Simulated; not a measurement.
Ga$_{2}$O$_{3}$ in space group C2/m (No. 12; Pearson symbol mS20) is relaxed with plane-wave PAW PBEsol. What lattice parameters of the conventional cell result?

a = 12.279 Å, b = 3.047 Å, c = 5.810 Å, β = 103.7°.

Give the free coordinates with the occupied sites.

In one choice of origin and axes:

```tsv
atom	site	symmetry	x	y	z
Ga	4i	m	0.1588	0.5000	0.3145
Ga	4i	m	0.0904	0.0000	0.7953
O	4i	m	0.4963	0.0000	0.2559
O	4i	m	0.1732	0.0000	0.5628
O	4i	m	0.1653	0.0000	0.1095
```

Is it a metal or does it have a gap at this level?

A gap of 2.22 eV.

Measured, for comparison: gap (eV) 4.85 [ARPES, indirect, as cited; room temperature; as given in Kelsey A. Mengle, Guangsha Shi, Dylan Bayerl et al., Applied Physics Letters (2016), arXiv:1902.02681] against 2.22 (2.22 with spin–orbit coupling); HSE06 4.13. The calculation is for a static lattice.

Symmetry was held in the PBEsol relaxation. Scalar-relativistic: spin–orbit coupling is off unless named, which matters more the heavier the elements.

Potentials: the earlier of the program's two PAW sets. The files were generated under PBE; for other functionals the program regenerates the frozen cores, and for LDA and PBEsol the local potential too.
